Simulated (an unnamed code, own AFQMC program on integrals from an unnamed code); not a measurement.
# Al2H2 (singlet): AFQMC on the coupled-cluster ladder, cc-pVDZ

Aim: compute Al2H2 (singlet) with auxiliary-field quantum Monte Carlo on the same integrals as coupled cluster, and set the energies side by side.

Method: cc-pVDZ, frozen cores; program: unnamed code, Gaussian basis, and an in-house AFQMC program on its integrals; all values are calculated.

To be run: PBE (unrestricted); r2SCAN (unrestricted); PBE0 (unrestricted); B3LYP (unrestricted); wB97M-V (unrestricted); B2PLYP (unrestricted); CCSD(T) on RHF; CCSDT(Q) on RHF; Phaseless AFQMC, CISD trial on RHF; Phaseless AFQMC, single-determinant trial on RHF; Free-projection AFQMC, CISD trial on RHF; Free-projection AFQMC, single-determinant trial on RHF; Phaseless AFQMC, CISD trial on RHF; UHF; CCSD(T) on UHF; CCSDT(Q) on UHF; Phaseless AFQMC, CISD trial on UHF; Phaseless AFQMC, single-determinant trial on UHF; Free-projection AFQMC, CISD trial on UHF; Phaseless AFQMC, CISD trial on UHF.

3 further runs of the same task are left out: 3 that didn't finish.

## 1. What is computed

The geometry is a PBE0/def2-TZVP stationary point (not a proven minimum).

4 atoms, charge 0, spin multiplicity 1.

Atoms are counted from 1 here; the program's logs count them from 0.

Bond lengths: Al1–Al2 2.634 Å, Al1–H3 1.617 Å, Al1–H4 1.823 Å, Al2–H4 1.894 Å. Angles: Al2–Al1–H3 148.7°, Al2–Al1–H4 46.0°, H3–Al1–H4 102.7°, Al1–Al2–H4 43.8°, Al1–H4–Al2 90.2°.

Geometry (Å):

| atom | x (Å) | y (Å) | z (Å) |
| --- | --- | --- | --- |
| Al1 | 0.0000 | 0.0925 | 1.2647 |
| Al2 | 0.0000 | -0.0193 | -1.3669 |
| H3 | 0.0000 | -0.6882 | 2.6804 |
| H4 | 0.0000 | -1.2711 | 0.0548 |

## 2. PBE (unrestricted)

Contents of in.yaml:

```yaml
crystal:
  periodic: [false, false, false]
  atoms:
    - {symbol: Al, position_ang: [0.000000, 0.092491, 1.264725]}
    - {symbol: Al, position_ang: [0.000000, -0.019298, -1.366900]}
    - {symbol: H, position_ang: [0.000000, -0.688202, 2.680370]}
    - {symbol: H, position_ang: [0.000000, -1.271083, 0.054761]}
basis:
  gaussian: {orbitals: cc-pVDZ}
magnetization: {spin_polarized: true, initial_magnetization: 0}
hamiltonian: {xc: {name: PBE}}
output: {orbitals: {seedname: orbitals}}
```

The run is started by

```sh
$ dft run in.yaml --threads 1 --pin off --events-out ev --progress --plain --max-ram 1843MiB
```

What it wrote:

```text
Functional definition: PBE
  name "PBE"
  cite "Perdew, Burke & Ernzerhof, Phys. Rev. Lett. 77, 3865 (1996) doi:10.1103/PhysRevLett.77.3865"
  parent pbe
  parameter kappa = 0.804
  parameter beta = 0.06672455060314922
  exchange = pbe_x(kappa = kappa, mu = beta*pi^2/3)
  correlation = pbe_c(beta = beta)
448 factors; integrals over basis functions are off by at most 1.2e-3 eV
mean field evaluation 1: about -13215.4846 eV, gradient 1.1e1 eV
mean field evaluation 2: about -13215.1628 eV, gradient 1.1e1 eV
mean field evaluation 4: about -13216.6390 eV, gradient 1.3e0 eV
mean field evaluation 8: about -13216.6644 eV, gradient 7.3e-3 eV
mean field evaluation 16: about -13213.2058 eV, gradient 4.6e0 eV
mean field evaluation 32: about -13216.5962 eV, gradient 6.7e-1 eV
mean field -13216.66438880 eV, -485.7034577116 hartree, gradient 6.1e-6 eV, S^2 0.000000; 5 other end points of the search recorded, 0 dependent functions left out
reference -13216.66442369 eV, -485.7034589938 hartree; 14, 14 occupied and 32, 32 virtual orbitals, 448 factors
Total energy: -13216.66442369 eV, -485.7034589938 hartree
```

It took 3.7 s on 1 thread of AMD EPYC 7R43 (Zen 3), shared host.

From the report: ⟨S²⟩ of the determinant 0.000 (pure singlet: 0.00).

## 3. r2SCAN (unrestricted)

Edit in.yaml of step 2 so:

```diff
@@ -10,3 +10,2 @@
 magnetization: {spin_polarized: true, initial_magnetization: 0}
-hamiltonian: {xc: {name: PBE}}
-output: {orbitals: {seedname: orbitals}}
+hamiltonian: {xc: {name: r2SCAN}}
```

Launched as before.

What it wrote, cut to the lines that bear on the results:

```text
Functional definition: r2SCAN
  name "r2SCAN"
  cite "Furness, Kaplan, Ning, Perdew & Sun, J. Phys. Chem. Lett. 11, 8208 (2020) doi:10.1021/acs.jpclett.0c02405"
  cite "Furness, Kaplan, Ning, Perdew & Sun, J. Phys. Chem. Lett. 11, 9248 (2020) doi:10.1021/acs.jpclett.0c03077"
  parent r2scan
[...]
448 factors; integrals over basis functions are off by at most 1.2e-3 eV
[...]
mean field -13222.49504599 eV, -485.9177304110 hartree, gradient 3.1e-5 eV, S^2 0.302894; 10 other end points of the search recorded, 0 dependent functions left out
reference -13222.49506088 eV, -485.9177309583 hartree; 14, 14 occupied and 32, 32 virtual orbitals, 448 factors
Total energy: -13222.49506088 eV, -485.9177309583 hartree
```

Run time: 15 s. Hardware: 1 thread of AMD EPYC 7R43 (Zen 3), shared host.

From the report: ⟨S²⟩ of the determinant 0.303 (pure singlet: 0.00).

## 4. PBE0 (unrestricted)

Edit in.yaml of step 3 so:

```diff
@@ -10,2 +10,3 @@
 magnetization: {spin_polarized: true, initial_magnetization: 0}
-hamiltonian: {xc: {name: r2SCAN}}
+hamiltonian: {xc: {name: PBE0}}
+output: {orbitals: {seedname: orbitals}}
```

The command is unchanged.

What it wrote, cut to the lines that bear on the results:

```text
Functional definition: PBE0
  name "PBE0"
  cite "Adamo & Barone, J. Chem. Phys. 110, 6158 (1999) doi:10.1063/1.478522"
  cite "Perdew, Burke & Ernzerhof, Phys. Rev. Lett. 77, 3865 (1996) doi:10.1103/PhysRevLett.77.3865"
  parent pbe
[...]
448 factors; integrals over basis functions are off by at most 1.2e-3 eV
[...]
mean field -13217.93581658 eV, -485.7501818205 hartree, gradient 2.3e-6 eV, S^2 0.000000; 4 other end points of the search recorded, 0 dependent functions left out
reference -13217.93584279 eV, -485.7501827838 hartree; 14, 14 occupied and 32, 32 virtual orbitals, 448 factors
Total energy: -13217.93584279 eV, -485.7501827838 hartree
```

It took 4.2 s on 1 thread of AMD EPYC 7R43 (Zen 3), shared host.

From the report: ⟨S²⟩ of the determinant 0.000 (pure singlet: 0.00).

## 5. B3LYP (unrestricted)

Edit in.yaml of step 4 so:

```diff
@@ -10,3 +10,2 @@
 magnetization: {spin_polarized: true, initial_magnetization: 0}
-hamiltonian: {xc: {name: PBE0}}
-output: {orbitals: {seedname: orbitals}}
+hamiltonian: {xc: {name: B3LYP}}
```

Launched as before.

What it wrote, cut to the lines that bear on the results:

```text
Functional definition: B3LYP
  name "B3LYP"
  cite "Stephens, Devlin, Chabalowski & Frisch, J. Phys. Chem. 98, 11623 (1994) doi:10.1021/j100096a001"
  cite "Becke, Phys. Rev. A 38, 3098 (1988) doi:10.1103/PhysRevA.38.3098"
  cite "Lee, Yang & Parr, Phys. Rev. B 37, 785 (1988) doi:10.1103/PhysRevB.37.785"
  cite "Vosko, Wilk & Nusair, Can. J. Phys. 58, 1200 (1980) doi:10.1139/p80-159"
[...]
448 factors; integrals over basis functions are off by at most 1.2e-3 eV
[...]
mean field -13225.47127144 eV, -486.0271046791 hartree, gradient 1.9e-5 eV, S^2 0.000000; 2 other end points of the search recorded, 0 dependent functions left out
reference -13225.47148812 eV, -486.0271126419 hartree; 14, 14 occupied and 32, 32 virtual orbitals, 448 factors
Total energy: -13225.47148812 eV, -486.0271126419 hartree
```

Wall time 2.6 s (1 thread of AMD EPYC 7R43 (Zen 3), shared host).

From the report: ⟨S²⟩ of the determinant 0.000 (pure singlet: 0.00).

## 6. wB97M-V (unrestricted)

Edit in.yaml of step 5 so:

```diff
@@ -10,2 +10,3 @@
 magnetization: {spin_polarized: true, initial_magnetization: 0}
-hamiltonian: {xc: {name: B3LYP}}
+hamiltonian: {xc: {name: wB97M-V}}
+output: {orbitals: {seedname: orbitals}}
```

The command is unchanged.

What it wrote, cut to the lines that bear on the results:

```text
Functional definition: wB97M-V
  name "wB97M-V"
  cite "Mardirossian & Head-Gordon, J. Chem. Phys. 144, 214110 (2016) doi:10.1063/1.4952647"
  cite "Becke, J. Chem. Phys. 107, 8554 (1997) doi:10.1063/1.475007"
  cite "Vydrov & Van Voorhis, J. Chem. Phys. 133, 244103 (2010) doi:10.1063/1.3521275"
  # Of w^i u^j: cxij and so on, Table III.
[...]
  gx(w, u) = 1 - cx + cx01*u + cx10*w
  gss(w, u) = css00 + css04*u^4 + css10*w + css20*w^2 + css43*w^4*u^3
  gos(w, u) = cos00 + cos10*w + (cos20 + cos21*u)*w^2 + (cos60 + cos61*u)*w^6
[...]
      + integral(e_c_pw_mod_opposite_spin*gos(b97_w_opposite, b97_u_opposite)) + vv10(b, c)
448 factors; integrals over basis functions are off by at most 1.2e-3 eV
171 factors; integrals over basis functions are off by at most 1.6e-5 eV
[...]
mean field -13223.21685356 eV, -485.9442563499 hartree, gradient 3.3e-5 eV, S^2 0.000000; 1 other end points of the search recorded, 0 dependent functions left out
reference -13223.21689529 eV, -485.9442578835 hartree; 14, 14 occupied and 32, 32 virtual orbitals, 448 factors
Total energy: -13223.21689529 eV, -485.9442578835 hartree
```

It took 10 s on 1 thread of AMD EPYC 7R43 (Zen 3), shared host.

From the report: ⟨S²⟩ of the determinant 0.000 (pure singlet: 0.00).

## 7. B2PLYP (unrestricted)

Edit in.yaml of step 6 so:

```diff
@@ -10,3 +10,3 @@
 magnetization: {spin_polarized: true, initial_magnetization: 0}
-hamiltonian: {xc: {name: wB97M-V}}
-output: {orbitals: {seedname: orbitals}}
+hamiltonian: {xc: {name: B2PLYP}}
+correlation: {electrons: outside_noble_gas}
```

Launched as before.

What it wrote, cut to the lines that bear on the results:

```text
Functional definition: B2PLYP
  name "B2PLYP"
  cite "Grimme, J. Chem. Phys. 124, 034108 (2006) doi:10.1063/1.2148954"
  cite "Becke, Phys. Rev. A 38, 3098 (1988) doi:10.1103/PhysRevA.38.3098"
  cite "Lee, Yang & Parr, Phys. Rev. B 37, 785 (1988) doi:10.1103/PhysRevB.37.785"
[...]
448 factors; integrals over basis functions are off by at most 1.2e-3 eV
[...]
mean field -13216.43430625 eV, -485.6950023336 hartree, gradient 9.3e-7 eV, S^2 0.000000; 6 other end points of the search recorded, 0 dependent functions left out
10 core orbitals not correlated: weight in the atoms' cores, before any rotation towards them, 1.000 or more for the frozen orbitals, at most 0.000 for the correlated occupied ones
reference -13216.43444385 eV, -485.6950073904 hartree; 4, 4 occupied and 32, 32 virtual orbitals, 448 factors
second order -4.17593967 eV of doubles, -0.00000000 eV of singles
Total energy: -13217.56194756 eV, -485.7364423875 hartree
```

Wall time 6 s (1 thread of AMD EPYC 7R43 (Zen 3), shared host).

From the report: ⟨S²⟩ of the determinant 0.000 (pure singlet: 0.00).

## 8. CCSD(T) on RHF

Edit in.yaml of step 7 so:

```diff
@@ -9,4 +9,3 @@
   gaussian: {orbitals: cc-pVDZ}
-magnetization: {spin_polarized: true, initial_magnetization: 0}
-hamiltonian: {xc: {name: B2PLYP}}
-correlation: {electrons: outside_noble_gas}
+magnetization: {spin_polarized: false}
+correlation: {method: ccsd_t, electrons: outside_noble_gas, hamiltonian_folder: ham}
```

Launched as before.

What it wrote, cut to the lines that bear on the results:

```text
Functional definition: HF
  name "HF"
  cite "Fock, Z. Phys. 61, 126 (1930) doi:10.1007/BF01340294"
  parent pbe
[...]
448 factors; integrals over basis functions are off by at most 1.2e-3 eV
[...]
mean field -13195.45954560 eV, -484.9241940972 hartree, gradient 1.6e-6 eV, S^2 0.000000; 0 other end points of the search recorded, 0 dependent functions left out; unrestricted orbitals would lower it
10 core orbitals not correlated: weight in the atoms' cores, before any rotation towards them, 1.000 or more for the frozen orbitals, at most 0.000 for the correlated occupied ones
reference -13195.45954560 eV, -484.9241940972 hartree; 4, 4 occupied and 32, 32 virtual orbitals, 448 factors
second order -3.19560992 eV of doubles, -0.00000000 eV of singles
cycle   1  -3.89068586 eV  change   -7.0e-1 eV  update   8.7e-2
[...]
cycle  11  -4.22570305 eV  change   -7.9e-7 eV  update   9.0e-6
perturbative correction -0.13484645 eV, -0.0049555156 hartree
Total energy: -13199.82009510 eV, -485.0844413355 hartree
```

Wall time 1.1 s (1 thread of AMD EPYC 7R43 (Zen 3), shared host).

From the report: correlation -4.3605 eV; T1 0.017; largest double amplitude 0.10.

This run also writes the integrals to the folder ham.

## 9. CCSDT(Q) on RHF

Edit in.yaml of step 8 so:

```diff
@@ -10,2 +10,2 @@
 magnetization: {spin_polarized: false}
-correlation: {method: ccsd_t, electrons: outside_noble_gas, hamiltonian_folder: ham}
+correlation: {method: ccsdt_q, electrons: outside_noble_gas}
```

Launched as before.

What it wrote, cut to the lines that bear on the results:

```text
Functional definition: HF
  name "HF"
  cite "Fock, Z. Phys. 61, 126 (1930) doi:10.1007/BF01340294"
  parent pbe
[...]
873 factors; integrals over basis functions are off by at most 1.6e-7 eV
[...]
mean field -13195.45957952 eV, -484.9241953435 hartree, gradient 1.7e-6 eV, S^2 0.000000; 0 other end points of the search recorded, 0 dependent functions left out; unrestricted orbitals would lower it
10 core orbitals not correlated: weight in the atoms' cores, before any rotation towards them, 1.000 or more for the frozen orbitals, at most 0.000 for the correlated occupied ones
reference -13195.45957952 eV, -484.9241953435 hartree; 4, 4 occupied and 32, 32 virtual orbitals, 873 factors
second order -3.19567238 eV of doubles, -0.00000000 eV of singles
cycle   1  -3.89070538 eV  change   -7.0e-1 eV  update   9.4e-2
[...]
cycle  18  -4.39604820 eV  change    3.9e-7 eV  update   6.8e-7
perturbative correction -0.00867672 eV, -0.0003188636 hartree
Total energy: -13199.86430444 eV, -485.0860659988 hartree
```

It took 5 s on 1 thread of AMD EPYC 7R43 (Zen 3), shared host.

From the report: correlation -4.4047 eV; T1 0.018; largest double amplitude 0.12.

## 10. Phaseless AFQMC, CISD trial on RHF

It reads the integrals that the CCSD(T) run on this determinant wrote.

The run is started by

```sh
$ afqmc ham --method phaseless --trial cisd --walkers 70 --populations 1 --least-time 40 --time-step 0.005 --steps-per-block 50 --equilibration-blocks 28 --max-blocks 300 --target-error 0.00034 --factor-cut 1e-05 --seed 5578 --release-times 0.24,0.5,1,1.5 --release-step 0.02 --release-every 4 --taylor-order 6
```

What it wrote:

```text
orbitals 36  electrons 4 4  factors 266 of 448
reference energy -484.92419410 Eh
CCSD correlation -0.15529164 Eh in 12 cycles, weight of the determinant in the CISD state 0.8522
energy of the start -485.079486 Eh
 block  time / (1/Eh)  mean weight  energy / Eh
     1     0.250  0.9995  -485.077444
     2     0.500  0.9988  -485.077185
     3     0.750  1.0000  -485.077725
     4     1.000  1.0006  -485.079071
     5     1.250  1.0007  -485.080494
     6     1.500  0.9994  -485.081180
     7     1.750  0.9989  -485.081605
     8     2.000  1.0009  -485.082686
     9     2.250  1.0018  -485.081317
    10     2.500  1.0002  -485.082016
    13     3.250  1.0001  -485.085990
    17     4.250  1.0000  -485.084156
    21     5.250  0.9999  -485.086211
    25     6.250  1.0008  -485.083302
    29     7.250  1.0011  -485.086344
    33     8.250  1.0007  -485.084779
    37     9.250  0.9995  -485.086829
    41    10.250  1.0000  -485.083883
    45    11.250  1.0002  -485.086463
    49    12.250  0.9994  -485.084791
    53    13.250  0.9995  -485.085050
    57    14.250  1.0002  -485.082464
    61    15.250  0.9995  -485.087903
    65    16.250  1.0001  -485.085249
    69    17.250  1.0009  -485.087363
    73    18.250  0.9995  -485.083315
    77    19.250  0.9997  -485.085439
    81    20.250  0.9982  -485.082496
    85    21.250  1.0011  -485.085607
    89    22.250  1.0001  -485.085708
    93    23.250  1.0001  -485.085876
    97    24.250  1.0005  -485.087499
   101    25.250  0.9984  -485.083085
   105    26.250  1.0005  -485.085222
   109    27.250  1.0011  -485.083476
   113    28.250  1.0007  -485.086044
   117    29.250  1.0001  -485.083664
   121    30.250  1.0012  -485.087572
   125    31.250  1.0002  -485.085380
   129    32.250  1.0003  -485.084997
   133    33.250  1.0010  -485.087493
   137    34.250  1.0009  -485.087701
   141    35.250  1.0005  -485.086433
   145    36.250  1.0019  -485.085718
   149    37.250  1.0022  -485.084475
   153    38.250  1.0008  -485.085146
   157    39.250  0.9986  -485.085980
   161    40.250  0.9987  -485.087118
   165    41.250  1.0004  -485.089126
   169    42.250  0.9989  -485.085313
   173    43.250  1.0015  -485.085450
   177    44.250  1.0006  -485.083557
   181    45.250  1.0000  -485.084165
   185    46.250  1.0003  -485.084330
blocks merged  error / Eh  count
     1  0.000163  160
     2  0.000204  80
     4  0.000225  40
     8  0.000247  20
    16  0.000252  10
released: time / (1/Eh)  energy / Eh  error  mean overlap
  0.24  -485.085730  0.000300  0.9981
  0.50  -485.086199  0.000382  0.9910
  1.00  -485.086822  0.000336  0.9763
  1.50  -485.086551  0.000353  0.9761
energy -485.085665 +/- 0.000247 Eh
```

Hardware: 1 thread of AMD EPYC 7R43 (Zen 3), shared host.

Energy -13199.8534 ± 0.0067 eV. Caveats: constraint bias not in the error.

## 11. Phaseless AFQMC, single-determinant trial on RHF

It reads the integrals that the CCSD(T) run on this determinant wrote.

The run is started by

```sh
$ afqmc ham --method phaseless --trial hf --walkers 140 --populations 1 --least-time 40 --time-step 0.005 --steps-per-block 20 --equilibration-blocks 112 --max-blocks 600 --target-error 0.00102 --factor-cut 1e-05 --seed 2641 --taylor-order 6
```

What it wrote:

```text
orbitals 36  electrons 4 4  factors 266 of 448
reference energy -484.92419410 Eh
CCSD correlation -0.15529164 Eh in 12 cycles, weight of the determinant in the CISD state 0.8522
energy of the start -484.924194 Eh
 block  time / (1/Eh)  mean weight  energy / Eh
     1     0.100  1.0000  -484.944018
     2     0.200  1.0002  -484.961656
     3     0.300  1.0006  -484.975701
     4     0.400  1.0008  -484.990670
     5     0.500  1.0006  -485.001451
     6     0.600  1.0012  -485.010245
     7     0.700  1.0008  -485.016459
     8     0.800  1.0001  -485.019341
     9     0.900  1.0004  -485.028955
    10     1.000  1.0000  -485.035871
    13     1.300  1.0008  -485.050459
    25     2.500  0.9996  -485.065711
    37     3.700  0.9999  -485.070873
    49     4.900  0.9999  -485.079308
    61     6.100  0.9997  -485.079612
    73     7.300  1.0005  -485.071882
    85     8.500  0.9993  -485.083421
    97     9.700  0.9997  -485.112885
   109    10.900  0.9991  -485.077401
   121    12.100  1.0017  -485.087138
   133    13.300  1.0019  -485.106526
   145    14.500  1.0003  -485.082628
   157    15.700  1.0000  -485.077403
   169    16.900  0.9995  -485.090626
   181    18.100  1.0000  -485.076005
   193    19.300  0.9991  -485.085620
   205    20.500  1.0010  -485.091371
   217    21.700  1.0000  -485.086008
   229    22.900  1.0012  -485.090473
   241    24.100  1.0003  -485.089383
   253    25.300  0.9986  -485.107810
   265    26.500  0.9998  -485.089502
   277    27.700  1.0000  -485.081012
   289    28.900  0.9998  -485.080723
   301    30.100  0.9994  -485.090800
   313    31.300  1.0001  -485.087207
   325    32.500  1.0010  -485.095711
   337    33.700  0.9992  -485.077849
   349    34.900  1.0018  -485.087400
   361    36.100  1.0002  -485.073136
   373    37.300  0.9990  -485.084195
   385    38.500  1.0016  -485.099705
   397    39.700  0.9996  -485.075821
   409    40.900  1.0002  -485.088612
   421    42.100  1.0008  -485.079527
   433    43.300  1.0002  -485.089354
   445    44.500  0.9994  -485.077730
   457    45.700  0.9997  -485.078790
   469    46.900  0.9991  -485.069667
   481    48.100  0.9999  -485.085897
   493    49.300  1.0000  -485.079324
   505    50.500  1.0008  -485.091921
blocks merged  error / Eh  count
     1  0.000437  400
     2  0.000571  200
     4  0.000731  100
     8  0.000868  50
    16  0.000857  25
    32  0.000961  12
energy -485.085139 +/- 0.000868 Eh
```

Hardware: 1 thread of AMD EPYC 7R43 (Zen 3), shared host.

Energy -13199.8391 ± 0.0236 eV. Caveats: constraint bias not in the error.

## 12. Free-projection AFQMC, CISD trial on RHF

It reads the integrals that the CCSD(T) run on this determinant wrote.

The run is started by

```sh
$ afqmc ham --method free --trial cisd --walkers 70 --time-step 0.03 --max-blocks 80 --target-error 0.00034 --factor-cut 1e-05 --seed 5287 --times 0,0.3,0.6,1.2,1.8,2.4,3.6,4.8,6 --taylor-order 8
```

What it wrote:

```text
orbitals 36  electrons 4 4  factors 266 of 448
reference energy -484.92419410 Eh
CCSD correlation -0.15529164 Eh in 12 cycles, weight of the determinant in the CISD state 0.8522
repeat  energy at the last time / Eh  error
    10  -485.083266  0.000697
    20  -485.084133  0.000629
    30  -485.084601  0.000572
    40  -485.083966  0.000462
    50  -485.084267  0.000427
    60  -485.084401  0.000430
    70  -485.084610  0.000419
    80  -485.084740  0.000400
time / (1/Eh)  energy / Eh  error  mean overlap
  0.00  -485.079533  0.000149  1.1729
  0.30  -485.081697  0.000159  1.1757
  0.60  -485.083121  0.000156  1.1703
  1.20  -485.084506  0.000176  1.1678
  1.80  -485.085194  0.000195  1.1687
  2.40  -485.085402  0.000203  1.1697
  3.60  -485.086054  0.000274  1.1566
  4.80  -485.085734  0.000434  1.1682
  6.00  -485.084740  0.000400  1.2427
energy -485.084740 +/- 0.000400 Eh
```

Energy -13199.8282 ± 0.0109 eV. The run doesn't count as converged. Caveats: remainder of the start not in the error; start not forgotten.

## 13. Free-projection AFQMC, single-determinant trial on RHF (settings varied)

It reads the integrals that the CCSD(T) run on this determinant wrote.

The run is started by

```sh
$ afqmc ham --method free --trial hf --walkers 50 --time-step 0.05 --max-blocks 120 --target-error 0.00068 --factor-cut 1e-05 --seed 5149 --times 0.0,0.2,0.4,0.8,1.2 --taylor-order 10
```

What it wrote:

```text
orbitals 36  electrons 4 4  factors 266 of 448
reference energy -484.92419410 Eh
CCSD correlation -0.15529164 Eh in 12 cycles, weight of the determinant in the CISD state 0.8522
Error: the cluster equations did not converge
```

Hardware: 1 thread of AMD EPYC 7R43 (Zen 3), shared host.

No energy. The run doesn't count as converged.

[end of part 1 of 2]
